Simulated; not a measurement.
According to the unnamed program at the r²SCAN level (PAW), HfO₂ in the monoclinic phase (P2_1/c; Hf on 4e, O on 4e, O on 4e) relaxes to a = 5.114 Å, b = 5.182 Å, c = 5.295 Å, β = 99.5°. Against the elements it lies at -3.77 eV/atom, with no fitted shifts.

The Kohn–Sham gap is 4.59 eV (indirect).

Measured, for comparison: gap (eV) 5.70 [temperature not stated; as given in Kamal Choudhary, Qin Zhang, Andrew C.E. Reid et al., Scientific Data (2018), arXiv:1804.01032] against 4.59 (no spin–orbit coupling). The calculation is for a static lattice.

The cell was relaxed with r²SCAN under the symmetry of its start. No spin polarisation was allowed. The references are the lowest solids computed at this level, not always the standard phases (solids in place of the gases). Spin–orbit coupling is left out wherever it is not named.

Potentials: the later of the program's two PAW sets.
